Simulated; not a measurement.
Rock-salt KCl: LDA at its full settings (plane-wave cutoff 520 eV, 10×10×10 k mesh, Fermi–Dirac smearing 0.01 eV, scalar-relativistic PAW data made under PBE) and at cheaper ones, in a cell of 2 atoms with Γ-centred meshes.

| level and setting | lattice parameter a (Å) | bulk modulus B0 (GPa) |
|---|---|---|
| LDA | 6.076 | 24.3 |
| LDA (2×2×2 k mesh) | 6.126 | 22.9 |
| LDA (4×4×4 k mesh) | 6.077 | 24.2 |

Largest shifts from the full settings: lattice constant a +0.82 % (LDA (2×2×2 k mesh)), against a difference of -2.75 % of the full result from the reference 6.248 Å (measured, low temperature, not corrected to a static lattice; as tabulated in Doll and Stoll (1997), arXiv:cond-mat/9707218); bulk modulus from 24.3 to 22.9 GPa (LDA (2×2×2 k mesh)), against a difference of +23 % of the full result from the reference 19.7 GPa (measured, 4 K, not corrected to a static lattice; as tabulated in Doll and Stoll (1997), arXiv:cond-mat/9707218).

The program's density-functional and Hartree–Fock values are scalar-relativistic unless marked +SOC, with PAW data made under PBE.

Run with cheap settings on purpose, which may leave them unconverged: LDA (2×2×2 k mesh), LDA (4×4×4 k mesh).

The program is a first-principles code.
